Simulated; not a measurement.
According to r²SCAN+D4 (plane waves, PAW), MgBr$_{2}$ in the CdI2 type structure (P-3m1) relaxes to a = 3.836 Å, c = 6.342 Å. Mg has 6 nearest neighbours from 2.67 Å (octahedral); Br has 3 nearest neighbours from 2.67 Å (trigonal pyramidal). Against the elements it lies at -1718 meV/atom, with no fitted shifts.

The Kohn–Sham gap is 5.22 eV (direct). The valence maximum lies at Γ and the conduction minimum at Γ. HSE06 on the same cell gives 5.61 eV. Gap from r²SCAN+D4 with spin–orbit coupling: 5.09 eV. The electron mass is 0.28, 0.28, 0.35 mₑ (principal values). The hole mass is 0.35, 17, 17 mₑ (principal values).

Bader charges are Mg +1.71, Br -0.86 e.

Measured, for comparison: ΔH_f (eV/atom) -1.81 [room temperature; 298 K; as given in Amanda Wang, Ryan Kingsbury, Matthew McDermott et al., Scientific Reports (2021), doi:10.1038/s41598-021-94550-5] against -1.72. The calculation is for a static lattice.

The first step of the workflow began from a Materials Project structure, measured or hypothetical; the Crystallography Open Database files this formula in space group No. 164, but the cells were not matched. Its standing as an ambient phase is unchecked. The cell was relaxed with r²SCAN+D4 under the symmetry of its start; its stability against distortions is not shown here. The references are the lowest solids computed at this level, not always the standard phases. Spin–orbit coupling is left out wherever it is not named.

Potentials: the later of the program's two PAW sets.
